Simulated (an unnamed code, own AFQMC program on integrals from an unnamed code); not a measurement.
# B2 (singlet): quantum Monte Carlo beside coupled cluster at distance B1–B2 = 1.641 Å, cc-pVDZ

How near does AFQMC come to the top of the ladder for B2 (singlet)?

The runs use the unnamed code, Gaussian basis, and an in-house AFQMC program on its integrals; all values are calculated; cc-pVDZ, frozen cores.

To be run: Full CI; PBE (unrestricted); r2SCAN (unrestricted); PBE0 (unrestricted); CCSD(T) on RHF; B3LYP (unrestricted); wB97M-V (unrestricted); Full CI in the symmetry of the determinant; B2PLYP (unrestricted); Full CI; CCSDT(Q) on RHF; CCSDTQ on RHF; Phaseless AFQMC, CISD trial on RHF; Phaseless AFQMC, single-determinant trial on RHF; Free-projection AFQMC, CISD trial on RHF; Phaseless AFQMC, CISD trial on RHF; Phaseless AFQMC, first-order trial on RHF; UHF; CCSD(T) on UHF; Full CI; Full CI (triplet); CCSDTQ on UHF; Phaseless AFQMC, CISD trial on UHF; Phaseless AFQMC, single-determinant trial on UHF; Phaseless AFQMC, CISD trial on UHF.

12 further runs of the same task are left out: 3 for a known fault of the program, 9 that didn't finish.

## 1. The system

The geometry derives from a PBE0/def2-TZVP stationary point (not a proven minimum). One bond is set to the value named and the two fragments are kept rigid.

2 atoms, charge 0, spin multiplicity 1.

Atoms are counted from 1 here; the program's logs count them from 0.

Bond lengths: B1–B2 1.641 Å.

## 2. Full CI

Input file in.yaml:

```yaml
crystal:
  periodic: [false, false, false]
  atoms:
    - {symbol: B, position_ang: [0.000000, 0.000000, 0.000000]}
    - {symbol: B, position_ang: [0.000000, 0.000000, 1.640578]}
basis:
  gaussian: {orbitals: cc-pVDZ}
correlation: {method: fci, electrons: outside_noble_gas}
```

On the command line:

```bash
> dft run in.yaml --threads 1 --pin off --events-out ev --progress --plain --max-ram 24576MiB --backend cuda --devices 0, --max-vram 18GiB
```

The program printed, shortened:

```text
Functional definition: HF
  name "HF"
  cite "Fock, Z. Phys. 61, 126 (1930) doi:10.1007/BF01340294"
  parent pbe
[...]
486 factors; integrals over basis functions are off by at most 2.2e-7 eV
[...]
mean field -1334.93710301 eV, -49.0580336827 hartree, gradient 1.1e-6 eV, S^2 0.000000; 10 other end points of the search recorded, 0 dependent functions left out; unrestricted orbitals would lower it
[...]
determinant -1334.92299296 eV, -49.0575151481 hartree, with singles and doubles -1338.84098893 eV, -49.2014988441 hartree
determinant -1334.39196643 eV, -49.0380002829 hartree, with singles and doubles -1339.60179293 eV, -49.2294578754 hartree
unrestricted determinant -1336.60677728 eV, -49.1193930805 hartree, S^2 1.4479
2 core orbitals not correlated: weight in the atoms' cores, before any rotation towards them, 1.000 or more for the frozen orbitals, at most 0.000 for the correlated occupied ones
reference -1334.92299296 eV, -49.0575151481 hartree; 3, 3 occupied and 23, 23 virtual orbitals, 486 factors
state -1340.20990730 eV, -49.2518056665 hartree
2 core orbitals not correlated: weight in the atoms' cores, before any rotation towards them, 1.000 or more for the frozen orbitals, at most 0.000 for the correlated occupied ones
state -1340.21299855 eV, -49.2519192676 hartree
Total energy: -1340.21299855 eV, -49.2519192676 hartree
```

Run time: 15 s. Hardware: 1 × NVIDIA H100 80GB HBM3 with 1 thread of AMD EPYC 7R13 (Zen 3), shared host; peak host memory 1.5 GiB.

From the report: 844,672 determinants, symmetry B1g.

## 3. PBE (unrestricted)

Edit in.yaml of step 2 so:

```diff
@@ -7,2 +7,4 @@
   gaussian: {orbitals: cc-pVDZ}
-correlation: {method: fci, electrons: outside_noble_gas}
+magnetization: {spin_polarized: true, initial_magnetization: 0}
+hamiltonian: {xc: {name: PBE}}
+output: {orbitals: {seedname: orbitals}}
```

On the command line:

```bash
> dft run in.yaml --threads 1 --pin off --events-out ev --progress --plain --max-ram 8192MiB --backend cpu
```

The program printed, shortened:

```text
Functional definition: PBE
  name "PBE"
  cite "Perdew, Burke & Ernzerhof, Phys. Rev. Lett. 77, 3865 (1996) doi:10.1103/PhysRevLett.77.3865"
  parent pbe
[...]
308 factors; their error is unknown
[...]
mean field -1342.34577727 eV, -49.3302974402 hartree, gradient 5.8e-6 eV, S^2 1.416650; 17 other end points of the search recorded, 0 dependent functions left out
reference -1342.34580299 eV, -49.3302983853 hartree; 5, 5 occupied and 23, 23 virtual orbitals, 308 factors
Total energy: -1342.34580299 eV, -49.3302983853 hartree
```

It took 2 s on 1 thread of AMD EPYC 7R13 (Zen 3), shared host; peak memory 1.5 GiB.

From the report: ⟨S²⟩ of the determinant 1.417 (pure singlet: 0.00). The determinant is far from a pure spin state, so its energy mixes those of several spin states (harmless only where they are near-degenerate, as at dissociation).

## 4. r2SCAN (unrestricted)

Edit in.yaml of step 3 so:

```diff
@@ -8,3 +8,2 @@
 magnetization: {spin_polarized: true, initial_magnetization: 0}
-hamiltonian: {xc: {name: PBE}}
-output: {orbitals: {seedname: orbitals}}
+hamiltonian: {xc: {name: r2SCAN}}
```

The command is unchanged.

The program printed, shortened:

```text
Functional definition: r2SCAN
  name "r2SCAN"
  cite "Furness, Kaplan, Ning, Perdew & Sun, J. Phys. Chem. Lett. 11, 8208 (2020) doi:10.1021/acs.jpclett.0c02405"
  cite "Furness, Kaplan, Ning, Perdew & Sun, J. Phys. Chem. Lett. 11, 9248 (2020) doi:10.1021/acs.jpclett.0c03077"
  parent r2scan
[...]
308 factors; their error is unknown
[...]
mean field -1343.88510344 eV, -49.3868666334 hartree, gradient 2.5e-5 eV, S^2 1.689085; 13 other end points of the search recorded, 0 dependent functions left out
reference -1343.88511211 eV, -49.3868669520 hartree; 5, 5 occupied and 23, 23 virtual orbitals, 308 factors
Total energy: -1343.88511211 eV, -49.3868669520 hartree
```

Wall time 4.2 s (1 thread of AMD EPYC 7R13 (Zen 3), shared host); peak memory 1.5 GiB.

From the report: ⟨S²⟩ of the determinant 1.689 (pure singlet: 0.00). The determinant is far from a pure spin state, so its energy mixes those of several spin states (harmless only where they are near-degenerate, as at dissociation).

## 5. PBE0 (unrestricted)

Edit in.yaml of step 4 so:

```diff
@@ -8,2 +8,3 @@
 magnetization: {spin_polarized: true, initial_magnetization: 0}
-hamiltonian: {xc: {name: r2SCAN}}
+hamiltonian: {xc: {name: PBE0}}
+output: {orbitals: {seedname: orbitals}}
```

Same command.

The program printed, shortened:

```text
Functional definition: PBE0
  name "PBE0"
  cite "Adamo & Barone, J. Chem. Phys. 110, 6158 (1999) doi:10.1063/1.478522"
  cite "Perdew, Burke & Ernzerhof, Phys. Rev. Lett. 77, 3865 (1996) doi:10.1103/PhysRevLett.77.3865"
  parent pbe
[...]
266 factors; integrals over basis functions are off by at most 1.4e-3 eV
[...]
mean field -1342.53046743 eV, -49.3370846782 hartree, gradient 1.9e-5 eV, S^2 1.638286; 15 other end points of the search recorded, 0 dependent functions left out
reference -1342.53048663 eV, -49.3370853840 hartree; 5, 5 occupied and 23, 23 virtual orbitals, 266 factors
Total energy: -1342.53048663 eV, -49.3370853840 hartree
```

Wall time 1.7 s (1 thread of AMD EPYC 7R13 (Zen 3), shared host); peak memory 1.5 GiB.

From the report: ⟨S²⟩ of the determinant 1.638 (pure singlet: 0.00). The determinant is far from a pure spin state, so its energy mixes those of several spin states (harmless only where they are near-degenerate, as at dissociation).

## 6. CCSD(T) on RHF

Input file in.yaml:

```yaml
crystal:
  periodic: [false, false, false]
  atoms:
    - {symbol: B, position_ang: [0.000000, 0.000000, 0.000000]}
    - {symbol: B, position_ang: [0.000000, 0.000000, 1.640578]}
basis:
  gaussian: {orbitals: cc-pVDZ}
magnetization: {spin_polarized: false}
correlation: {method: ccsd_t, electrons: outside_noble_gas, hamiltonian_folder: ham}
```

On the command line:

```bash
> dft run in.yaml --threads 1 --pin off --events-out ev --progress --plain --max-ram 24576MiB --backend cuda --devices 0, --max-vram 18GiB
```

The program printed, shortened:

```text
Functional definition: HF
  name "HF"
  cite "Fock, Z. Phys. 61, 126 (1930) doi:10.1007/BF01340294"
  parent pbe
[...]
266 factors; integrals over basis functions are off by at most 1.4e-3 eV
[...]
mean field -1334.93710598 eV, -49.0580337918 hartree, gradient 1.1e-6 eV, S^2 0.000000; 11 other end points of the search recorded, 0 dependent functions left out; unrestricted orbitals would lower it
[...]
reference -1334.39196673 eV, -49.0380002941 hartree; 3, 3 occupied and 23, 23 virtual orbitals, 266 factors
second order -4.17887156 eV of doubles, -0.00000000 eV of singles
cycle   1  -5.21079320 eV  change   -9.7e-4 eV  update   3.6e-3
[...]
cycle  11  -5.21311552 eV  change   -3.2e-6 eV  update   1.4e-6
perturbative correction -0.39732532 eV, -0.0146014362 hartree
Total energy: -1340.00240758 eV, -49.2441801922 hartree
```

Wall time 8.5 s (1 × NVIDIA H100 80GB HBM3 with 1 thread of AMD EPYC 7R13 (Zen 3), shared host); peak host memory 1.5 GiB.

From the report: correlation -5.6104 eV; T1 0.039; largest double amplitude 0.29.

This run also writes the integrals to the folder ham.

## 7. B3LYP (unrestricted)

Input file in.yaml:

```yaml
crystal:
  periodic: [false, false, false]
  atoms:
    - {symbol: B, position_ang: [0.000000, 0.000000, 0.000000]}
    - {symbol: B, position_ang: [0.000000, 0.000000, 1.640578]}
basis:
  gaussian: {orbitals: cc-pVDZ}
magnetization: {spin_polarized: true, initial_magnetization: 0}
hamiltonian: {xc: {name: B3LYP}}
```

On the command line:

```bash
> dft run in.yaml --threads 1 --pin off --events-out ev --progress --plain --max-ram 8192MiB --backend cpu
```

The program printed, shortened:

```text
Functional definition: B3LYP
  name "B3LYP"
  cite "Stephens, Devlin, Chabalowski & Frisch, J. Phys. Chem. 98, 11623 (1994) doi:10.1021/j100096a001"
  cite "Becke, Phys. Rev. A 38, 3098 (1988) doi:10.1103/PhysRevA.38.3098"
  cite "Lee, Yang & Parr, Phys. Rev. B 37, 785 (1988) doi:10.1103/PhysRevB.37.785"
  cite "Vosko, Wilk & Nusair, Can. J. Phys. 58, 1200 (1980) doi:10.1139/p80-159"
[...]
266 factors; integrals over basis functions are off by at most 1.4e-3 eV
[...]
mean field -1344.64697695 eV, -49.4148649685 hartree, gradient 1.1e-5 eV, S^2 1.529342; 21 other end points of the search recorded, 0 dependent functions left out
reference -1344.64713787 eV, -49.4148708821 hartree; 5, 5 occupied and 23, 23 virtual orbitals, 266 factors
Total energy: -1344.64713787 eV, -49.4148708821 hartree
```

Run time: 2.6 s. Hardware: 1 thread of AMD EPYC 7R13 (Zen 3), shared host; peak memory 1.5 GiB.

From the report: ⟨S²⟩ of the determinant 1.529 (pure singlet: 0.00). The determinant is far from a pure spin state, so its energy mixes those of several spin states (harmless only where they are near-degenerate, as at dissociation).

## 8. wB97M-V (unrestricted)

Edit in.yaml of step 7 so:

```diff
@@ -8,2 +8,3 @@
 magnetization: {spin_polarized: true, initial_magnetization: 0}
-hamiltonian: {xc: {name: B3LYP}}
+hamiltonian: {xc: {name: wB97M-V}}
+output: {orbitals: {seedname: orbitals}}
```

Launched as before.

The program printed, shortened:

```text
Functional definition: wB97M-V
  name "wB97M-V"
  cite "Mardirossian & Head-Gordon, J. Chem. Phys. 144, 214110 (2016) doi:10.1063/1.4952647"
  cite "Becke, J. Chem. Phys. 107, 8554 (1997) doi:10.1063/1.475007"
  cite "Vydrov & Van Voorhis, J. Chem. Phys. 133, 244103 (2010) doi:10.1063/1.3521275"
  # Of w^i u^j: cxij and so on, Table III.
[...]
  gx(w, u) = 1 - cx + cx01*u + cx10*w
[...]
266 factors; integrals over basis functions are off by at most 1.4e-3 eV
92 factors; integrals over basis functions are off by at most 6.0e-6 eV
[...]
mean field -1343.44174074 eV, -49.3705733546 hartree, gradient 3.4e-6 eV, S^2 1.551339; 13 other end points of the search recorded, 0 dependent functions left out
reference -1343.44176838 eV, -49.3705743704 hartree; 5, 5 occupied and 23, 23 virtual orbitals, 266 factors
Total energy: -1343.44176838 eV, -49.3705743704 hartree
```

Wall time 6 s (1 thread of AMD EPYC 7R13 (Zen 3), shared host); peak memory 1.5 GiB.

From the report: ⟨S²⟩ of the determinant 1.551 (pure singlet: 0.00). The determinant is far from a pure spin state, so its energy mixes those of several spin states (harmless only where they are near-degenerate, as at dissociation).

## 9. Full CI in the symmetry of the determinant

Input file in.yaml:

```yaml
crystal:
  periodic: [false, false, false]
  atoms:
    - {symbol: B, position_ang: [0.000000, 0.000000, 0.000000]}
    - {symbol: B, position_ang: [0.000000, 0.000000, 1.640578]}
basis:
  gaussian: {orbitals: cc-pVDZ, occupation: {up: {"Ag": 2, "B1u": 2, "B3u": 1}, down: {"Ag": 2, "B1u": 2, "B3u": 1}}}
correlation: {method: fci, electrons: outside_noble_gas}
```

On the command line:

```bash
> dft run in.yaml --threads 1 --pin off --events-out ev --progress --plain --max-ram 24576MiB --backend cuda --devices 0, --max-vram 18GiB
```

The program printed, shortened:

```text
Functional definition: HF
  name "HF"
  cite "Fock, Z. Phys. 61, 126 (1930) doi:10.1007/BF01340294"
  parent pbe
[...]
486 factors; integrals over basis functions are off by at most 2.2e-7 eV
[...]
mean field -1334.39196643 eV, -49.0380002829 hartree, gradient 1.1e-6 eV, S^2 0.000000; 0 other end points of the search recorded, 0 dependent functions left out; unrestricted orbitals would lower it
[...]
unrestricted determinant -1336.97810651 eV, -49.1330391779 hartree, S^2 1.9126
2 core orbitals not correlated: weight in the atoms' cores, before any rotation towards them, 1.000 or more for the frozen orbitals, at most 0.000 for the correlated occupied ones
reference -1334.39196643 eV, -49.0380002829 hartree; 3, 3 occupied and 23, 23 virtual orbitals, 486 factors
state -1340.21299848 eV, -49.2519192653 hartree
Total energy: -1340.21299848 eV, -49.2519192653 hartree
```

Run time: 8.5 s. Hardware: 1 × NVIDIA H100 80GB HBM3 with 1 thread of AMD EPYC 7R13 (Zen 3), shared host; peak host memory 1.5 GiB.

From the report: 845,472 determinants, symmetry Ag.

## 10. B2PLYP (unrestricted)

Input file in.yaml:

```yaml
crystal:
  periodic: [false, false, false]
  atoms:
    - {symbol: B, position_ang: [0.000000, 0.000000, 0.000000]}
    - {symbol: B, position_ang: [0.000000, 0.000000, 1.640578]}
basis:
  gaussian: {orbitals: cc-pVDZ}
magnetization: {spin_polarized: true, initial_magnetization: 0}
hamiltonian: {xc: {name: B2PLYP}}
correlation: {electrons: outside_noble_gas}
```

On the command line:

```bash
> dft run in.yaml --threads 1 --pin off --events-out ev --progress --plain --max-ram 8192MiB --backend cpu
```

The program printed, shortened:

```text
Functional definition: B2PLYP
  name "B2PLYP"
  cite "Grimme, J. Chem. Phys. 124, 034108 (2006) doi:10.1063/1.2148954"
  cite "Becke, Phys. Rev. A 38, 3098 (1988) doi:10.1103/PhysRevA.38.3098"
  cite "Lee, Yang & Parr, Phys. Rev. B 37, 785 (1988) doi:10.1103/PhysRevB.37.785"
[...]
266 factors; integrals over basis functions are off by at most 1.4e-3 eV
[...]
mean field -1341.90848727 eV, -49.3142273290 hartree, gradient 2.2e-6 eV, S^2 1.763335; 11 other end points of the search recorded, 0 dependent functions left out
2 core orbitals not correlated: weight in the atoms' cores, before any rotation towards them, 1.000 or more for the frozen orbitals, at most 0.000 for the correlated occupied ones
reference -1341.90858746 eV, -49.3142310108 hartree; 3, 3 occupied and 23, 23 virtual orbitals, 266 factors
second order -3.23962202 eV of doubles, -0.00000000 eV of singles
Total energy: -1342.78328540 eV, -49.3463755674 hartree
```

Wall time 1.7 s (1 thread of AMD EPYC 7R13 (Zen 3), shared host); peak memory 1.5 GiB.

From the report: ⟨S²⟩ of the determinant 1.763 (pure singlet: 0.00). The determinant is far from a pure spin state, so its energy mixes those of several spin states (harmless only where they are near-degenerate, as at dissociation).

## 11. Full CI

Input file in.yaml:

```yaml
hamiltonian:
  integrals:
    folder: ../ham
correlation: {method: fci}
```

On the command line:

```bash
> dft run in.yaml --threads 1 --pin off --events-out ev --progress --plain --max-ram 24576MiB --backend cuda --devices 0, --max-vram 18GiB
```

The program printed:

```text
Functional definition: HF
  name "HF"
  cite "Fock, Z. Phys. 61, 126 (1930) doi:10.1007/BF01340294"
  parent pbe
  exchange = exact_x
  correlation = 0
reference -1334.39196673 eV, -49.0380002941 hartree; 3, 3 occupied and 23, 23 virtual orbitals, 266 factors
state -1340.21299520 eV, -49.2519191445 hartree
Total energy: -1340.21299520 eV, -49.2519191445 hartree
```

Wall time 14 s (1 × NVIDIA H100 80GB HBM3 with 1 thread of AMD EPYC 7R13 (Zen 3), shared host); peak host memory 1.5 GiB.

From the report: 844,672 determinants.

## 12. CCSDT(Q) on RHF

Input file in.yaml:

```yaml
crystal:
  periodic: [false, false, false]
  atoms:
    - {symbol: B, position_ang: [0.000000, 0.000000, 0.000000]}
    - {symbol: B, position_ang: [0.000000, 0.000000, 1.640578]}
basis:
  gaussian: {orbitals: cc-pVDZ}
magnetization: {spin_polarized: false}
correlation: {method: ccsdt_q, electrons: outside_noble_gas}
```

Launched as before.

The program printed, shortened:

```text
Functional definition: HF
  name "HF"
  cite "Fock, Z. Phys. 61, 126 (1930) doi:10.1007/BF01340294"
  parent pbe
[...]
486 factors; integrals over basis functions are off by at most 2.2e-7 eV
[...]
mean field -1334.93710301 eV, -49.0580336827 hartree, gradient 1.1e-6 eV, S^2 0.000000; 11 other end points of the search recorded, 0 dependent functions left out; unrestricted orbitals would lower it
[...]
reference -1334.39196643 eV, -49.0380002829 hartree; 3, 3 occupied and 23, 23 virtual orbitals, 486 factors
second order -4.17888388 eV of doubles, -0.00000000 eV of singles
cycle   1  -4.59641694 eV  change   -4.2e-1 eV  update   1.4e-1
[...]
cycle  25  -5.67593801 eV  change   7.1e-10 eV  update   5.5e-7
perturbative correction -0.09007102 eV, -0.0033100488 hartree
Total energy: -1340.15797546 eV, -49.2498972065 hartree
```

Wall time 9.5 s (1 × NVIDIA H100 80GB HBM3 with 1 thread of AMD EPYC 7R13 (Zen 3), shared host); peak host memory 1.5 GiB.

From the report: correlation -5.7660 eV; T1 0.039; largest double amplitude 0.43.

## 13. CCSDTQ on RHF

Edit in.yaml of step 12 so:

```diff
@@ -8,2 +8,2 @@
 magnetization: {spin_polarized: false}
-correlation: {method: ccsdt_q, electrons: outside_noble_gas}
+correlation: {method: ccsdtq, electrons: outside_noble_gas}
```

Launched as before.

The program printed, shortened:

```text
Functional definition: HF
  name "HF"
  cite "Fock, Z. Phys. 61, 126 (1930) doi:10.1007/BF01340294"
  parent pbe
[...]
486 factors; integrals over basis functions are off by at most 2.2e-7 eV
[...]
mean field -1334.93710301 eV, -49.0580336827 hartree, gradient 1.1e-6 eV, S^2 0.000000; 11 other end points of the search recorded, 0 dependent functions left out; unrestricted orbitals would lower it
[...]
reference -1334.39196643 eV, -49.0380002829 hartree; 3, 3 occupied and 23, 23 virtual orbitals, 486 factors
second order -4.17888388 eV of doubles, -0.00000000 eV of singles
cycle   1  -4.59641694 eV  change   -4.2e-1 eV  update   1.4e-1
[...]
cycle  11  -5.81220728 eV  change    4.5e-7 eV  update   1.0e-7
WARN: these amplitudes may be one of several solutions (largest doubles amplitude 0.94, level shift 0.00 eV)
Total energy: -1340.20417371 eV, -49.2515949609 hartree
```

Wall time 13 s (1 × NVIDIA H100 80GB HBM3 with 1 thread of AMD EPYC 7R13 (Zen 3), shared host); peak host memory 1.5 GiB.

From the report: correlation -5.8122 eV; T1 0.038; largest double amplitude 0.94. The report flags that the cluster equations may have other roots.

## 14. Phaseless AFQMC, CISD trial on RHF

It reads the integrals that the CCSD(T) run on this determinant wrote.

On the command line:

```bash
> afqmc ham --method phaseless --trial cisd --walkers 4000 --populations 20 --least-time 60 --time-step 0.005 --steps-per-block 50 --equilibration-blocks 28 --max-blocks 4000 --target-error 0.00015 --factor-cut 1e-05 --seed 7867 --release-times 0.24,0.51,0.99,1.62,2.4 --release-step 0.03 --release-every 3 --taylor-order 6
```

The program printed:

```text
orbitals 26  electrons 3 3  factors 184 of 266
reference energy -49.03800029 Eh
CCSD correlation -0.19157796 Eh in 15 cycles, weight of the determinant in the CISD state 0.7702
energy of the start -49.229579 Eh
 block  time / (1/Eh)  mean weight  energy / Eh
     1     0.250  1.0001  -49.227903
     2     0.500  1.0001  -49.228721
     3     0.750  0.9999  -49.230275
     4     1.000  0.9999  -49.231979
     5     1.250  1.0000  -49.233426
     6     1.500  0.9999  -49.235320
     7     1.750  0.9999  -49.236749
     8     2.000  1.0001  -49.237654
     9     2.250  0.9999  -49.238744
    10     2.500  1.0000  -49.239604
    13     3.250  1.0000  -49.240441
    17     4.250  1.0001  -49.241060
    21     5.250  0.9998  -49.241151
    25     6.250  0.9999  -49.241955
    29     7.250  0.9998  -49.242162
    33     8.250  1.0001  -49.242927
    37     9.250  0.9999  -49.242910
    41    10.250  1.0000  -49.240866
    45    11.250  1.0002  -49.240909
    49    12.250  1.0000  -49.242971
    53    13.250  0.9999  -49.241547
    57    14.250  1.0003  -49.242179
    61    15.250  0.9998  -49.241848
    65    16.250  0.9998  -49.241320
    69    17.250  1.0000  -49.241692
    73    18.250  0.9999  -49.242163
    77    19.250  1.0000  -49.243050
    81    20.250  1.0001  -49.242547
    85    21.250  1.0001  -49.242644
    89    22.250  1.0001  -49.240167
    93    23.250  1.0003  -49.241632
    97    24.250  0.9999  -49.239446
   101    25.250  0.9997  -49.240930
   105    26.250  1.0002  -49.241069
   109    27.250  1.0002  -49.240351
   113    28.250  0.9998  -49.242454
   117    29.250  0.9998  -49.241479
   121    30.250  1.0000  -49.241339
   125    31.250  0.9998  -49.242018
   129    32.250  1.0002  -49.239870
   133    33.250  0.9999  -49.240058
   137    34.250  1.0000  -49.240178
   141    35.250  0.9998  -49.239291
   145    36.250  0.9998  -49.240044
   149    37.250  1.0002  -49.242580
   153    38.250  1.0001  -49.241713
   157    39.250  0.9999  -49.239718
   161    40.250  1.0002  -49.241287
   165    41.250  0.9999  -49.242404
   169    42.250  1.0004  -49.240309
   173    43.250  0.9992  -49.241954
   177    44.250  1.0002  -49.242682
   181    45.250  1.0000  -49.240954
   185    46.250  1.0001  -49.240354
error from the spread of 20 populations
released: time / (1/Eh)  energy / Eh  error  mean overlap
  0.24  -49.242293  0.000148  0.9995
  0.51  -49.243274  0.000139  0.9987
  0.99  -49.244530  0.000138  0.9986
  1.62  -49.245216  0.000119  1.0018
  2.40  -49.246439  0.000279  1.0018
energy -49.241334 +/- 0.000144 Eh
```

Energy -1339.9250 ± 0.0039 eV. Caveats: constraint bias not in the error.

(Continued in part 2 of 3.)
